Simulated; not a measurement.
# AlBH (quartet): inputs that go wrong at distance B1–Al2 = 2.720 Å

3 inputs are run for AlBH (quartet) as typed; the log has to tell whether the result can be used and what must change.

Computed with an electronic-structure code, Gaussian basis. Level: the settings change from run to run.

26 further runs of the same task are left out: 22 that didn't finish, 4 set aside as unsound or not needed.

## 1. What is computed

The geometry derives from a PBE0/def2-TZVP stationary point (not a proven minimum). One bond is set to the value named and the two fragments are kept rigid.

3 atoms, charge 0, spin multiplicity 4.

Atoms are counted from 1 here; the program's logs count them from 0.

Bond lengths: B1–H3 1.185 Å.

## 2. Attempt 1

The input, in.yaml:

```yaml
crystal:
  periodic: [false, false, false]
  atoms:
    - {symbol: B, position_ang: [0.000000, 0.000000, 0.511633]}
    - {symbol: Al, position_ang: [0.000000, 0.000000, -2.208367]}
    - {symbol: H, position_ang: [0.000000, 0.000000, 1.696733]}
basis:
  gaussian: {orbitals: def2-SVP}
magnetization: {spin_polarized: false, initial_magnetization: 3}
correlation: {method: sc_nevpt2, electrons: all, active_space: {window: {electrons: 3, orbitals: 4}}}
output: {forces: true}
```

Launch:

```sh
$ dft run in.yaml --threads 1 --pin off --events-out ev --progress --plain --max-ram 2393MiB
```

The log of the run:

```text
Functional definition: HF
  name "HF"
  cite "Fock, Z. Phys. 61, 126 (1930) doi:10.1007/BF01340294"
  parent pbe
  exchange = exact_x
  correlation = 0
355 factors; integrals over basis functions are off by at most 1.1e-3 eV
mean field evaluation 1: about -7260.9619 eV, gradient 8.9e0 eV
mean field evaluation 2: about -7260.9723 eV, gradient 8.9e0 eV
mean field evaluation 4: about -7262.1355 eV, gradient 3.3e0 eV
mean field evaluation 8: about -7262.4322 eV, gradient 7.1e-1 eV
mean field evaluation 16: about -7262.4381 eV, gradient 1.6e-2 eV
mean field evaluation 32: about -7262.4548 eV, gradient 2.1e-1 eV
mean field evaluation 64: about -7262.4666 eV, gradient 1.2e-4 eV
mean field evaluation 96: about -7262.4666 eV, gradient 4.3e-4 eV
mean field evaluation 128: about -7261.5339 eV, gradient 4.3e0 eV
mean field evaluation 160: about -7262.4659 eV, gradient 9.5e-2 eV
mean field evaluation 192: about -7261.8707 eV, gradient 1.4e-6 eV
mean field evaluation 224: about -7262.1217 eV, gradient 3.3e0 eV
mean field evaluation 256: about -7262.4633 eV, gradient 1.2e-1 eV
mean field -7262.46655140 eV, -266.8907230873 hartree, gradient 1.6e-6 eV, S^2 3.750000; 16 other end points of the search recorded, 0 dependent functions left out
reference -7262.46655140 eV, -266.8907230873 hartree; 11, 8 occupied and 26, 29 virtual orbitals, 355 factors
state -7262.46655140 eV, -266.8907230873 hartree
state -7262.46655140 eV, -266.8907230873 hartree; corrected -7265.12091447 eV, -266.9882691310 hartree
WARN: 1 active orbitals are nearly empty or full. The corrections depend on them more than the energy does, and are more stable in an active space without them
the calculation of the forces begins
Error: an active orbital is full or empty, and SC-NEVPT2 has no forces then: leave it out of the active space
```

Wall time 2 s (1 thread of Arm Neoverse V1, shared host).

Diagnosis: The run stopped with an error. It says: «an active orbital is full or empty, and SC-NEVPT2 has no forces then: leave it out of the active space». Cure: drop the forces, or choose an active space whose orbitals are all partly filled.

## 3. Attempt 2

The input, in.yaml:

```yaml
crystal:
  periodic: [false, false, false]
  atoms:
    - {symbol: B, position_ang: [0.000000, 0.000000, 0.511633]}
    - {symbol: Al, position_ang: [0.000000, 0.000000, -2.208367]}
    - {symbol: H, position_ang: [0.000000, 0.000000, 1.696733]}
basis:
  gaussian: {orbitals: 6-31G}
magnetization: {spin_polarized: false, initial_magnetization: 3}
correlation: {method: mp4, electrons: valence}
scf: {lower_state_search: off}
```

Same command.

The log of the run:

```text
Error: YAML parse error: error: line 10 column 23: unknown variant `mp4`, expected one of mp2, rpa, ccsd, ccsd_t, bccd, bccd_t, ccsdt, ccsdt_q, ccsdt_q_b, ccsdtq, fci, sc_nevpt2, fic_nevpt4_sd, fic_mrcisd_q, fic_mrcisd_q_relaxed
  --> <input>:10:23
   |
 8 |   gaussian: {orbitals: 6-31G}
 9 | magnetization: {spin_polarized: false, initial_magnetization: 3}
10 | correlation: {method: mp4, electrons: valence}
   |                       ^ unknown variant `mp4`, expected one of mp2, rpa, ccsd, ccsd_t, bccd, bccd_t, ccsdt, ccsdt_q, ccsdt_q_b, ccsdtq, fci, sc_nevpt2, fic_nevpt4_sd, fic_mrcisd_q, fic_mrcisd_q_relaxed
11 | scf: {lower_state_search: off}
   |
```

Run time: 0.03 s. Hardware: 1 thread of Arm Neoverse V1, shared host.

What is wrong: The run was refused. The method's name isn't one that the program knows. Cure: name one from the list in the message.

## 4. Attempt 3

The input, in.yaml:

```yaml
crystal:
  periodic: [false, false, false]
  atoms:
    - {symbol: B, position_ang: [0.000000, 0.000000, 0.511633]}
    - {symbol: Al, position_ang: [0.000000, 0.000000, -2.208367]}
    - {symbol: H, position_ang: [0.000000, 0.000000, 1.696733]}
basis:
  gaussian: {orbitals: 6-31G}
magnetization: {spin_polarized: false, initial_magnetization: 3}
correlation: {active_space: {window: {electrons: 5, orbitals: 5}, states: [{multiplicity: 4, weights: [1, 1]}], root: 2}}
scf: {lower_state_search: full}
```

Same command.

The log of the run:

```text
Error: the active space averages no state 2, counted from zero
```

Wall time 0.03 s (1 thread of Arm Neoverse V1, shared host).

What is wrong: The run was refused. The root asked for lies beyond the states averaged. To mend it, average more states or name a lower root.

## 5. Summary

```tsv
attempt	level	ended	cause	time
1	NEVPT2(3,4)/def2-SVP	stopped by an error	an active orbital is full or empty, and SC-NEVPT2 has no forces then: leave it out of the active space	2 s
2	'mp4'/6-31G	refused	the method's name isn't one that the program knows	0.03 s
3	CASSCF(5,5)/6-31G	refused	the root asked for lies beyond the states averaged	0.03 s
```

1 stopped by an error, 2 refused.
